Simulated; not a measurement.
Pd (fcc (Cu type)): measured values beside static-lattice DFT from the program (plane waves, PAW), each functional on its own relaxed cell.

Basis and source of the measured values:
- a, V: static lattice; 0 K; static lattice: zero-point anharmonic expansion removed; as given in Daniel Mejia-Rodriguez, S. B. Trickey, Physical review. B. (2018), arXiv:1807.09216
- B₀: static lattice; 0 K; zero-point energy and finite temperature contributions removed; as given in Vázquez-Parga, Fernández-Martínez, Viñes, J. Chem. Theory Comput. (2023), doi:10.1021/acs.jctc.3c00612
- C11, C12, C44: 0 K or low temperature; 0 K; extrapolated to 0 K; zero-point effects included; as given in Cristiano Malica, Andrea Dal Corso, Journal of Physics Condensed Matter (2021), arXiv:2109.00459

```tsv
quantity	measured	PBE	PBEsol	r²SCAN
a (Å)	?	3.943	3.875	3.915
V (Å³/atom)	?	15.32	14.54	15.00
B₀ (GPa)	?	166	205	182
C11 (GPa)	?	–	250	224
C12 (GPa)	?	–	183	160
C44 (GPa)	?	–	87.8	79.6
```

### Question
Some entries are withheld; supply them.

### Answer

- a (Å), measured: 3.876
- V (Å³/atom), measured: 14.56
- B₀ (GPa), measured: 195
- C11 (GPa), measured: 234
- C12 (GPa), measured: 176
- C44 (GPa), measured: 71.2

Errors where the measurement is reduced to the static lattice: a: PBE 1.7 %, PBEsol 0.0 %, r²SCAN 1.0 %; V: PBE 5.3 %, PBEsol -0.1 %, r²SCAN 3.0 %; B₀: PBE -15.0 %, PBEsol 4.9 %, r²SCAN -6.7 %.

Where the basis is not the static lattice, differences also hold thermal and zero-point effects, which the calculations leave out.

Spin orders computed, not proven ground states: Pd, fcc (Cu type) with PBE ferromagnetic; Pd, fcc (Cu type) with r²SCAN ferromagnetic. Real Pd is a paramagnet without ordered moments, so the PBE and r²SCAN columns describe a magnetic state that the measured metal doesn't have. Began spin-polarised and lost the moments: Pd, fcc (Cu type) with PBEsol. All cells were relaxed under the symmetry of their starts (and spin orders); stability against distortions was not tested throughout. Spin–orbit coupling is left out wherever it is not named.

Potentials: the earlier of the program's two PAW sets. The files were generated under PBE; for other functionals the program regenerates the frozen cores, and for LDA and PBEsol the local potential too.

The program is a plane-wave DFT code.
